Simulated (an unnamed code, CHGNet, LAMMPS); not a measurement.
## Ladder of methods for the cohesive energy of fcc Ca

Reference value: 1.86 eV/atom (measured, finite-temperature (and zero-point) corrections as in the cited sets; as tabulated in Jana et al. (2018), arXiv:1807.00350).

```tsv
level (code)	value (eV/atom)	cell (Å³/atom)	error (eV/atom)
Lennard-Jones kanhaiya2021 (LAMMPS)	1.18	42.53	-0.68
CHGNet-r²SCAN	2.17	43.48	+0.31
LDA (unnamed code)	2.20	38.01	+0.34
PBE (unnamed code)	1.91	42.20	+0.05
PBE-D3(BJ) (unnamed code)	2.14	40.15	+0.28
rVV10 (unnamed code)	1.99	40.64	+0.13
r²SCAN+rVV10 (unnamed code)	2.21	42.67	+0.35
HSE06 (unnamed code)	1.81	43.69	-0.05
PBE0 (unnamed code)	1.79	43.46	-0.07
```

Leaving aside Lennard-Jones kanhaiya2021 (a pair potential fitted to the density and the (111) surface energy), CHGNet-r²SCAN (doubt noted below): Once the reference is moved by up to 0.03 eV/atom (a margin picked here for doubts on the reference and the settings) and values within 0.03 eV/atom count as equal, the nearest can be PBE (+0.05 eV/atom), HSE06 (-0.05 eV/atom) or PBE0 (-0.07 eV/atom). By the same margin the farthest can be r²SCAN+rVV10 (+0.35 eV/atom) or LDA (+0.34 eV/atom). Within 0.5 eV/atom: LDA, PBE, PBE-D3(BJ), rVV10, r²SCAN+rVV10, HSE06, PBE0.

CHGNet-r²SCAN: free atoms can lie outside what these potentials were trained on. Each level is taken at its own relaxed cell. Cutoffs and k meshes differ between the levels. The unnamed code's density-functional and Hartree–Fock values are scalar-relativistic unless marked +SOC, with PAW data made under PBE.

Lennard-Jones kanhaiya2021 was fitted to the metal's density and (111) surface energy, not to its cohesive energy: agreement in the cell is built in, while the cohesive energy lay outside the fit and is far off. Machine-learned potentials (CHGNet-r²SCAN) are trained on DFT data: a solid inside that data is no test of them.

Differences are worked out from the printed values.

The unnamed code is a first-principles code.
